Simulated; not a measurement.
System: zinc-blende MgTe (metastable phase). Method: PBEsol+SOC (plane waves, PAW).

Settings: plane-wave cutoff 520 eV, 10×10×10 k mesh, Fermi–Dirac smearing 0.01 eV, PAW data made under PBE.

A third-order Birch–Murnaghan fit to the energies gives V0 = 33.386 Å³/atom, B0 = 36.0 GPa, B′ = 4.2.

| V (Å³/atom) | P (GPa) |
|---|---|
| 31.381 | … |
| 32.049 | … |
| 32.717 | 0.760 |
| 33.384 | 0.001 |
| 34.052 | -0.683 |
| 34.720 | … |
| 35.388 | … |

Q: Estimate the withheld pressures from this fit; the answers are the runs' own values.

A: 
- 31.381, P (GPa): 2.535
- 32.049, P (GPa): 1.601
- 34.720, P (GPa): -1.300
- 35.388, P (GPa): -1.856

The formula P = (3/2) B0 (x^(7/3) − x^(5/3)) [1 + (3/4)(B′ − 4)(x^(2/3) − 1)] with x = V0/V meets the computed pressures within 0.01 GPa when these rounded values are put in.

Measured, for comparison: equilibrium volume per atom 33.08 Å³/atom (room temperature, not corrected to a static lattice, from epitaxial CdTe/MgTe superlattices; as tabulated in Lucero et al. (2012), arXiv:1111.4515). Computed less measured: equilibrium volume per atom +0.9 %.

The computed numbers hold no vibrational or temperature effects.

Computing time: about 5 core-minutes (a rough figure).
